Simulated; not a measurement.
**B²⁺ in [He] 2s1: an all-electron calculation**

Aim: the levels, the sizes of the orbitals and the parts of the energy of the boron ion B2+.

Method: non-relativistic Kohn-Sham, LDA (Slater exchange, Perdew-Zunger correlation), spin-polarised, spherical densities, point nucleus; open shells are filled with parallel spins first. Code: a radial shooting solver on a logarithmic mesh, Libxc functionals.

## (1) The atom as given

| Item | Value |
| --- | --- |
| element | boron (Z = 5) |
| charge | +2 |
| electrons | 3 |
| configuration | [He] 2s1 |

Outer shells as boxes (Hund's rule):

B²⁺
```
[He] core
2s [↑ ]
```

## (2) Self-consistent calculation

Input:

```text
Z 5
configuration [He] 2s1 2p0 3s0 3d0
relativity non-relativistic
functional lda,pz
spin polarised
nucleus point
```

Run with:

```console
> python run_ks.py task.json out
```

This one command runs every case of the session in turn.

What does the calculation give?

As calculated:

```
                        quantity                   value
                    total energy       -23.13420 hartree
exchange-correlation share of it                 12.79 %
                            −T/E                  0.9946
          highest occupied level       2s up, -32.358 eV
    most extended occupied level  2s up, <r> = 1.63 bohr
 radius at density 0.001 e/bohr³               2.86 bohr
    maxima of the radial density                       2
         ionisation energy, NIST        37.931 (exp.) eV
```

**Reading.** The radial density shows 2 maxima for 2 occupied principal shells. −T/E = 0.9946, near the virial value of 1. The top level binds by 32.358 eV, 85 % of the NIST ionisation energy of 37.931 eV; the potential of a semilocal functional falls off too fast, so its top eigenvalue is too shallow. 

**Sources of the measured values.**

NIST reports: ionisation energy of B²⁺ 37.9306 eV.

Time and hardware: the run behind this took 0.05 s of wall time on one thread (processor not recorded).
